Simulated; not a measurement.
**Phonon frequencies of one carbide, zinc-blende 3C-SiC, at the zone-boundary points X and L**

Method: r²SCAN0 (PAW). References are measured values at room or unstated temperature, uncorrected unless marked, so that the deviations hold thermal and zero-point effects besides the level's error. The table is a random draw of 6 from 8 values with such references, all of them modes of the same crystal, so that the averages don't speak for carbides at large.

Values in cm⁻¹.

| solid | reference | r²SCAN0 | deviation (%) |
|---|---|---|---|
| 3C-SiC (L TO) | 766 | 793 | +3.5 |
| 3C-SiC (L TA) | 266 | 279 | +4.9 |
| 3C-SiC (X LA) | 640 | 661 | +3.3 |
| 3C-SiC (L LO) | 838 | 874 | +4.3 |
| 3C-SiC (L LA) | 610 | 637 | +4.4 |
| 3C-SiC (X TO) | 761 | 789 | +3.7 |

Over these 6 values the mean deviation is +4.0 %, the mean absolute deviation 4.0 % (median 4.0 %), and the worst case 3C-SiC (L TA) at +4.9 %; the value is too high in 6 of 6 cases. Over all 8, from unrounded values, the mean deviation is +4.0 % and the mean absolute deviation 4.0 % (median 4.1 %).

Differences are worked out from the printed values.

Each level is taken at its own relaxed cell. The program's density-functional and Hartree–Fock values are scalar-relativistic unless marked +SOC, with PAW data made under PBE.

Not in this set, of the carbides with a reference value in our tables and a result at some level: 7 for no value at r²SCAN0 (not run, a failed fit, an unstable or unbound cell, or a value held back for tests). These can be a level's best or worst cases. Solids without a released value at any level aren't counted. Layered and molecular crystals are counted apart.

References as tabulated in Wang et al. (1996), arXiv:mtrl-th/9510002.
